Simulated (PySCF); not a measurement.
# HF (hydrogen fluoride): r2SCAN/cc-pVTZ

Aim: the energy change on altering one bond length of HF (hydrogen fluoride) at r2SCAN/cc-pVTZ, from 2 runs. 

The results are computed with PySCF 2.14.0.

4 further runs of the same task are left out: 4 set aside as unsound or not needed.

**Experimental background.**

NIST CCCBDB quotes, for the gas: dipole moment 1.82 D.

How close the calculation comes is told below.

## Step 1: The structure to begin with

HF: 2 atoms, total charge 0, spin state singlet. As SMILES, `F`. The coordinates come from a PBE0-D4/def2-TZVP relaxation.

Bond lengths: F1–H2 0.920 Å.

## Step 2: The energy at r2SCAN/cc-pVTZ

The input, run.py:

```python
# F
from pyscf import gto, dft

mol = gto.M(
    atom=[
    ('F', (-0.390000, 0.144600, -0.196400)),
    ('H', (0.390000, -0.144600, 0.196400)),
],
    spin=0,
    max_memory=1860,
    basis='cc-pvtz',
    verbose=4,
    charge=0,
)

mf = dft.RKS(mol, xc='r2scan')
mf.conv_tol = 1e-10
mf.grids.level = 5
mf.kernel()
if not mf.converged:
    mf = mf.newton().run(mf.mo_coeff, mf.mo_occ)

e_final = mf.e_tot
print('E = %.10f Eh' % e_final)
```

On the command line:

```sh
$ OMP_NUM_THREADS=1 python run.py
```

Log:

```text
PySCF version 2.14.0

[INPUT] num. atoms = 2
[INPUT] num. electrons = 10
[INPUT] charge = 0
[INPUT] spin (= nelec alpha-beta = 2S) = 0
[INPUT] symmetry False subgroup None
[INPUT] Mole.unit = angstrom
[INPUT] Symbol           X                Y                Z      unit          X                Y                Z       unit  Magmom
[INPUT]  1 F     -0.390000000000   0.144600000000  -0.196400000000 AA   -0.736993188580   0.273254397612  -0.371142210865 Bohr   0.0
[INPUT]  2 H      0.390000000000  -0.144600000000   0.196400000000 AA    0.736993188580  -0.273254397612   0.371142210865 Bohr   0.0

nuclear repulsion = 5.17695231349631
number of shells = 15
number of NR pGTOs = 58
number of NR cGTOs = 44
basis = cc-pvtz
ecp = {}

******** <class 'pyscf.dft.rks.RKS'> ********
method = RKS
initial guess = minao
damping factor = 0
level_shift factor = 0
DIIS = <class 'pyscf.scf.diis.CDIIS'>
diis_start_cycle = 1
diis_space = 8
diis_damp = 0
SCF conv_tol = 1e-10
SCF conv_tol_grad = None
SCF max_cycles = 50
direct_scf = True
direct_scf_tol = 1e-13
XC library pyscf.dft.libxc version 7.0.0
    S. Lehtola, C. Steigemann, M. J.T. Oliveira, and M. A.L. Marques.,  SoftwareX 7, 1–5 (2018)
XC functionals = r2scan
    J. W. Furness, A. D. Kaplan, J. Ning, J. P. Perdew, and J. Sun.,  J. Phys. Chem. Lett. 11, 8208-8215 (2020)
    J. W. Furness, A. D. Kaplan, J. Ning, J. P. Perdew, and J. Sun.,  J. Phys. Chem. Lett. 11, 9248-9248 (2020)
    J. W. Furness, A. D. Kaplan, J. Ning, J. P. Perdew, and J. Sun.,  J. Phys. Chem. Lett. 11, 8208-8215 (2020)
    J. W. Furness, A. D. Kaplan, J. Ning, J. P. Perdew, and J. Sun.,  J. Phys. Chem. Lett. 11, 9248-9248 (2020)
radial grids:
    Treutler-Ahlrichs [JCP 102, 346 (1995); DOI:10.1063/1.469408] (M4) radial grids

becke partition: Becke, JCP 88, 2547 (1988); DOI:10.1063/1.454033
pruning grids: <function nwchem_prune>
grids dens level: 5
symmetrized grids: False
atomic radii adjust function: <function treutler_atomic_radii_adjust>
small_rho_cutoff = 0
Set gradient conv threshold to 1e-05
Initial guess from minao.
tot grids = 67424
init E= -100.388820362755
  HOMO = -0.478282390400807  LUMO = 0.0134819732867708  gap/eV = 13.38159
cycle= 1 E= -100.395698234959  delta_E= -0.00688  |g|= 0.53  |ddm|= 0.862
  HOMO = -0.22925101166837  LUMO = 0.06683661169399  gap/eV = 8.05695
cycle= 2 E= -100.341192344011  delta_E= 0.0545  |g|= 0.842  |ddm|= 0.512
  HOMO = -0.35611162658071  LUMO = 0.0446275999859154  gap/eV = 10.90467
cycle= 3 E= -100.438533724815  delta_E= -0.0973  |g|= 0.0164  |ddm|= 0.29
  HOMO = -0.35575622516328  LUMO = 0.0462586648418224  gap/eV = 10.93938
cycle= 4 E= -100.438568158833  delta_E= -3.44e-05  |g|= 0.00539  |ddm|= 0.00889
  HOMO = -0.356735066412285  LUMO = 0.0457006610000672  gap/eV = 10.95083
cycle= 5 E= -100.438571405463  delta_E= -3.25e-06  |g|= 0.000882  |ddm|= 0.0023
  HOMO = -0.356956001911871  LUMO = 0.045663262144215  gap/eV = 10.95583
cycle= 6 E= -100.43857151876  delta_E= -1.13e-07  |g|= 2.61e-05  |ddm|= 0.000353
  HOMO = -0.356951143654684  LUMO = 0.0456672269287335  gap/eV = 10.95580
cycle= 7 E= -100.438571518854  delta_E= -9.37e-11  |g|= 1.18e-06  |ddm|= 1.37e-05
  HOMO = -0.35695103876164  LUMO = 0.0456671873832324  gap/eV = 10.95580
Extra cycle  E= -100.438571518854  delta_E= 2.56e-13  |g|= 6.2e-07  |ddm|= 1.04e-06
converged SCF energy = -100.438571518854
E = -100.4385715189 Eh
```

It took 2.9 s on 1 thread of Arm Neoverse V1, shared host; peak memory 0.26 GiB.

## Step 3: The distorted shape

The input, run.py:

```python
from pyscf import gto, dft

mol = gto.Mole()
mol.atom = [
    ('F', (-0.507038, 0.187994, -0.255339)),
    ('H', (0.390000, -0.144600, 0.196400)),
]
mol.max_memory = 1860
mol.basis = 'cc-pvtz'
mol.verbose = 3
mol.build()

ks = dft.RKS(mol)
ks.xc = 'r2scan'
ks.grids.level = 5
ks.conv_tol = 1e-10
ks.kernel()
if not ks.converged:
    ks = ks.newton().run(ks.mo_coeff, ks.mo_occ)

energy = ks.e_tot
print('E(%s) = %.9f' % ('R2SCAN', energy))
```

On the command line:

```sh
$ OMP_NUM_THREADS=1 python run.py
```

Log:

```text
converged SCF energy = -100.423684449021
E(R2SCAN) = -100.423684449
```

Run time: 3.3 s. Hardware: 1 thread of Arm Neoverse V1, shared host; peak memory 0.26 GiB.

## Step 4: What came out

Level: r2SCAN/cc-pVTZ.

```
                                                         quantity          value
                                        first shape: total energy  -100.43857 Eh
                                       first shape: dipole moment         1.82 D
                                         first shape: HOMO energy       -9.71 eV
                                         first shape: LUMO energy        1.24 eV
                                       first shape: HOMO–LUMO gap       10.96 eV
                                    distorted shape: total energy  -100.42368 Eh
                                   distorted shape: dipole moment         2.01 D
                                     distorted shape: HOMO energy       -9.40 eV
                                     distorted shape: LUMO energy       -0.16 eV
                                   distorted shape: HOMO–LUMO gap        9.24 eV
energy change with the F1–H2 bond stretched from 0.920 to 1.058 Å       0.405 eV
```

With the F1–H2 bond stretched from 0.920 to 1.058 Å the energy rises by 0.41 eV (9.3 kcal/mol). The first shape isn't relaxed at this level, so the change isn't measured from a minimum. The measured dipole moment is 1.82 D (NIST CCCBDB); the computed value is within 0.01 D.
